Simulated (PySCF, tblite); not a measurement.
# Carbon disulfide (CS₂): isotopologues and vibrational averages

Aim: rotational constants, zero-point energies and shieldings of isotopologues of Carbon disulfide (CS₂) (`S=C=S`).

Computed with tblite 0.8.0 (tight binding) and PySCF 2.14.0 (DFT, with response routines of our own); each step states its level. Atoms count from 0 throughout.

**Experimental background.**

Electron diffraction from laser-aligned molecules in a helium-seeded jet, at a rotational temperature near 30 K, gives a C–S distance of $1.53 \pm 0.03$ Å and an S–S distance of $3.11 \pm 0.03$ Å, consistent with the electronic ground state [1]. Twice the first equals the second within the errors, as a linear molecule requires.

Infrared spectroscopy places the antisymmetric stretch of $^{13}\mathrm{CS_2}$, formed in an irradiated ice of $^{13}\mathrm{C}^{18}\mathrm{O}$ and $\mathrm{CS_2}$ at 7 K, at $1468\ \mathrm{cm^{-1}}$ [2]. The heavier carbon alone lowers this mode by roughly $50\ \mathrm{cm^{-1}}$.

Ultraviolet absorption of jet-cooled vapour, quoted from earlier work, gives $392\ \mathrm{cm^{-1}}$ for the symmetric stretch and $426\ \mathrm{cm^{-1}}$ for the bend of the bent excited state $^1B_2(^1\Sigma_u^+)$ [3]. Quantum beats in time-resolved photoelectron imaging give level spacings of $386 \pm 17$ and $424 \pm 17\ \mathrm{cm^{-1}}$ for the same modes [3], in agreement with absorption. An earlier two-photon study put the antisymmetric stretch of this state at $1567\ \mathrm{cm^{-1}}$ [3]. This value needs caution: the same band was not observed in one-photon absorption, and it exceeds the ground-state value although excitation weakens the bonds.

Hard X-ray photoelectron spectroscopy of the gas reaches states with two 1s holes on one atom and an electron promoted to an empty orbital. Relative to the neutral ground state, a peak at about $639.0 \pm 0.7$ eV is essentially C $1s^{-2}(7\sigma_g^*)$, and one at about $5148.0 \pm 0.7$ eV is assigned to S $1s^{-2}(5\pi^*)$, though it may comprise two states [4]. For the sulphur state, relativity raises the energy by far more than the quoted uncertainty.

Sources

[1] "Imaging of Alignment, Deformation and Dissociation of CS2 Molecules using Ultrafast Electron Diffraction" (2014, arXiv:1410.6429)
[2] "Ice origins of OCS and chemistry of CS2-bearing ice mantles" (2024, arXiv:2410.07736)
[3] "Excited-State Dynamics of CS2 Studied by Photoelectron Imaging with a Time Resolution of 22 fs" (2011, doi:10.1002/asia.201100458)
[4] "Cationic double K-hole pre-edge states of CS2 and SF6" (2017, doi:10.1038/s41598-017-13607-6)

The runs below aren't set against these values.

## Step 1: The starting structure

3 atoms, charge 0, multiplicity 1; geometry from: force field or distance geometry start.

Bonds of the start (Å): C1–S2 1.67, S0–C1 1.56.

## Step 2: GFN2-xTB relaxation, lowest of a short conformer search

The job: settings as JSON, then the geometry in Å.

```
{"job": {"xc": "GFN2-xTB", "basis": "xTB", "kind": "relax"}, "charge": 0, "multiplicity": 1}
S     -1.579800     0.309400    -0.010600
C     -0.021200     0.258800    -0.046000
S      1.646900     0.123800     0.006400
```

Run with:

```
$ OMP_NUM_THREADS=1 python ens_run.py task.json out
```

The driver reads the study from task.json and runs its stages one after another.

The log of the run:

```text
step      E/eV     max force
  0    -233.97622    4.618
  1    -234.24828    2.297
  2    -234.30931    0.251
  3    -234.30997    0.169
  4    -234.31074    0.187
  5    -234.31283    0.137
  6    -234.31295    0.028
  7    -234.31295    0.002
```

Relaxing gained 0.337 eV and moved the atoms by 0.07 Å on average (rms).

## Step 3: Tight optimisation and Hessian

The job: settings as JSON, then the geometry in Å.

```
{"job": {"xc": "B3LYP", "basis": "pcSseg-2", "grid": 2, "temperatures": [350, 400], "kind": "geom"}, "charge": 0, "multiplicity": 1}
S     -1.532233     0.319329    -0.024472
C      0.015288     0.230599    -0.016653
S      1.562868     0.142093    -0.009088
```

The log of the run:

```text
step   0  E = -22710.1665338 eV  max force = 0.21620
step   1  E = -22710.1673793 eV  max force = 0.01462
step   2  E = -22710.1673833 eV  max force = 0.00060
step   3  E = -22710.1673833 eV  max force = 0.00060
step   4  E = -22710.1673833 eV  max force = 0.00008
harmonic wavenumbers (cm-1): 408.9 409.3 676.9 1556.5
```

Wall time 54 s (1 thread of AMD EPYC 7B13, shared host); peak memory 0.55 GiB.

## Step 4: Displacements along the modes, parent

The job: settings as JSON, then the geometry in Å.

```
{"job": {"xc": "B3LYP", "basis": "pcSseg-2", "grid": 2, "temperatures": [350, 400], "kind": "vib", "mass_numbers": [32, 12, 32]}, "charge": 0, "multiplicity": 1}
S     -1.536193     0.319518    -0.024449
C      0.015308     0.230674    -0.016738
S      1.566808     0.141830    -0.009026
```

The log of the run:

```text
mode    cm-1    km/mol   phi_rrr   E(+)/cm-1  E(-)/cm-1
  1    408.94     3.29       0.0      73.82      73.82
  2    409.28     3.29      -0.1      73.86      73.87
  3    676.89     0.00    -105.6     118.09     125.70
  4   1556.54   682.63      -0.0     280.67     280.67
```

It took 30 s on 1 thread of AMD EPYC 7B13, shared host; peak memory 0.55 GiB.

## Step 5: Displacements along the modes, 13C at atom 1

The job: settings as JSON, then the geometry in Å.

```
{"job": {"xc": "B3LYP", "basis": "pcSseg-2", "grid": 2, "temperatures": [350, 400], "kind": "vib", "mass_numbers": [32, 13, 32]}, "charge": 0, "multiplicity": 1}
S     -1.536193     0.319518    -0.024449
C      0.015308     0.230674    -0.016738
S      1.566808     0.141830    -0.009026
```

The log of the run:

```text
mode    cm-1    km/mol   phi_rrr   E(+)/cm-1  E(-)/cm-1
  1    395.44     3.08      -0.0      71.38      71.38
  2    395.76     3.08      -0.1      71.41      71.42
  3    676.89     0.00     105.6     125.70     118.09
  4   1505.13   638.29      -0.0     271.38     271.38
```

Wall time 29 s (1 thread of AMD EPYC 7B13, shared host); peak memory 0.56 GiB.

## Step 6: Displacements along the modes, 34S at atom 0

The job: settings as JSON, then the geometry in Å.

```
{"job": {"xc": "B3LYP", "basis": "pcSseg-2", "grid": 2, "temperatures": [350, 400], "kind": "vib", "mass_numbers": [34, 12, 32]}, "charge": 0, "multiplicity": 1}
S     -1.536193     0.319518    -0.024449
C      0.015308     0.230674    -0.016738
S      1.566808     0.141830    -0.009026
```

The log of the run:

```text
mode    cm-1    km/mol   phi_rrr   E(+)/cm-1  E(-)/cm-1
  1    407.99     3.28      -0.0      73.65      73.65
  2    408.33     3.28      -0.1      73.69      73.69
  3    666.81     0.00     103.3     123.80     116.36
  4   1552.95   679.45       7.4     280.28     279.75
```

Wall time 33 s (1 thread of AMD EPYC 7B13, shared host); peak memory 0.55 GiB.

## Step 7: Displacements along the modes, 34S at atom 0, 34S at atom 2

The job: settings as JSON, then the geometry in Å.

```
{"job": {"xc": "B3LYP", "basis": "pcSseg-2", "grid": 2, "temperatures": [350, 400], "kind": "vib", "mass_numbers": [34, 12, 34]}, "charge": 0, "multiplicity": 1}
S     -1.536193     0.319518    -0.024449
C      0.015308     0.230674    -0.016738
S      1.566808     0.141830    -0.009026
```

The log of the run:

```text
mode    cm-1    km/mol   phi_rrr   E(+)/cm-1  E(-)/cm-1
  1    407.04     3.26      -0.0      73.48      73.48
  2    407.37     3.26      -0.1      73.52      73.52
  3    656.70     0.00    -100.9     114.62     121.89
  4   1549.30   676.29      -0.0     279.36     279.36
```

Wall time 34 s (1 thread of AMD EPYC 7B13, shared host); peak memory 0.55 GiB.

## Step 8: Displacements along the modes, 34S at atom 0, 13C at atom 1

The job: settings as JSON, then the geometry in Å.

```
{"job": {"xc": "B3LYP", "basis": "pcSseg-2", "grid": 2, "temperatures": [350, 400], "kind": "vib", "mass_numbers": [34, 13, 32]}, "charge": 0, "multiplicity": 1}
S     -1.536193     0.319518    -0.024449
C      0.015308     0.230674    -0.016738
S      1.566808     0.141830    -0.009026
```

The log of the run:

```text
mode    cm-1    km/mol   phi_rrr   E(+)/cm-1  E(-)/cm-1
  1    394.45     3.06      -0.0      71.20      71.20
  2    394.77     3.06      -0.1      71.24      71.24
  3    666.81     0.01     103.3     123.80     116.36
  4   1501.42   635.11       7.7     270.98     270.43
```

Wall time 33 s (1 thread of AMD EPYC 7B13, shared host); peak memory 0.54 GiB.

## Step 9: Vibrational averages by isotopologue

The job: settings as JSON, then the geometry in Å.

```
{"job": {"xc": "B3LYP", "basis": "pcSseg-2", "grid": 2, "temperatures": [350, 400], "kind": "iso"}, "charge": 0, "multiplicity": 1}
S     -1.536193     0.319518    -0.024449
C      0.015308     0.230674    -0.016738
S      1.566808     0.141830    -0.009026
```

The log of the run:

```text
parent
  Be/MHz None 3272.504 3272.504
  B0/MHz None 3265.062 3265.062
  ZPE/cm-1 1525.8
  <sigma>(0 K)/ppm 481.655 -37.556 481.655
13C at atom 1
  Be/MHz None 3272.504 3272.504
  B0/MHz None 3265.185 3265.185
  ZPE/cm-1 1486.6
  <sigma>(0 K)/ppm 482.001 -37.492 482.001
34S at atom 0
  Be/MHz None 3175.917 3175.917
  B0/MHz None 3168.758 3168.758
  ZPE/cm-1 1518.0
  <sigma>(0 K)/ppm 481.732 -37.542 481.709
34S at atom 0, 34S at atom 2
  Be/MHz None 3080.226 3080.226
  B0/MHz None 3073.344 3073.344
  ZPE/cm-1 1510.2
  <sigma>(0 K)/ppm 481.784 -37.529 481.784
34S at atom 0, 13C at atom 1
  Be/MHz None 3175.885 3175.885
  B0/MHz None 3168.846 3168.846
  ZPE/cm-1 1478.7
  <sigma>(0 K)/ppm 482.080 -37.479 482.054
```

Rotational constants (MHz) at equilibrium and in the ground state:

| isotopologue | Be | B0 | zero-point change (cm⁻¹) |
| --- | --- | --- | --- |
| parent | 3272.5 | 3265.1 | 0.0 |
| 13C at atom 1 | 3272.5 | 3265.2 | -39.2 |
| 34S at atom 0 | 3175.9 | 3168.8 | -7.8 |
| 34S at atom 0, 34S at atom 2 | 3080.2 | 3073.3 | -15.6 |
| 34S at atom 0, 13C at atom 1 | 3175.9 | 3168.8 | -47.1 |

Shieldings of the first species (ppm): at equilibrium, the vibrational parts at 0 K, and the averages:

| atom | equilibrium | anharmonic | harmonic | 0 K | 350 K | 400 K |
| --- | --- | --- | --- | --- | --- | --- |
| S0 | 494.78 | -2.87 | -10.26 | 481.66 | 478.23 | 477.20 |
| C1 | -35.06 | -0.75 | -1.75 | -37.56 | -38.09 | -38.25 |
| S2 | 494.78 | -2.87 | -10.26 | 481.66 | 478.23 | 477.20 |

Isotope effects on the shieldings at 0 K (ppb; positive means more shielded):

| atom | 13C at atom 1 | 34S at atom 0 | 34S at atom 0, 34S at atom 2 | 34S at atom 0, 13C at atom 1 |
| --- | --- | --- | --- | --- |
| S0 | 346 | 77 | 129 | 424 |
| C1 | 63 | 13 | 26 | 77 |
| S2 | 346 | 53 | 129 | 399 |

## Step 10: Outcome

| quantity | value |
| --- | --- |
| point group | D∞h |
| B0 of the first species | 3265.1 MHz |
| zero-point energy | 1526 cm⁻¹ |
| zero-point change of σ(S2) | -13.13 ppm |

Zero-point motion changes the shielding of S0, S2 most, by -13.13 ppm. 
